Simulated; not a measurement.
System: chalcopyrite AgGaSe2. Method: r²SCAN+rVV10 (PAW).

Settings: plane-wave cutoff 560 eV, 8×8×8 k mesh, Fermi–Dirac smearing 0.01 eV, no spin polarisation, scalar-relativistic PAW data made under PBE.

Shape and atoms are relaxed at each volume.

The direct gap at Γ against volume; x = 100 ln(V/24.471 Å³). One gap is withheld.

```
V (Å³/atom)      x  gap (eV)
-----------  -----  --------
23.492       -4.08         ?
23.982       -2.02     0.904
24.471        0.00     0.845
24.961        1.98     0.791
25.450        3.92     0.739
```

Q: Fit a straight line to the rows shown, give the volume deformation potential and predict the withheld gap.

A: Means of the 4 rows: x̄ = 0.970, ȳ = 0.8197 eV. Σ(x − x̄)(y − ȳ) = -0.5437 and Σ(x − x̄)² = 19.604, so the slope is -0.0277 eV per unit of x, and dE_g/d ln V = -2.8 eV. At x = -4.08: 0.8197 + (-0.0277) × (-4.08 − (0.970)) = 0.960 eV. The run gives 0.968 eV, 0.008 eV above the line, as the curve bends the same way over all rows.

Measured, for comparison: band gap 1.83 eV (temperature not stated, not corrected to a static lattice, direct or pseudo-direct at Γ; as tabulated in Ghosh et al. (2024), arXiv:2401.16805).

Spin–orbit coupling is not included.

Note: the bulk modulus comes from volumes at which shape and atoms were relaxed.
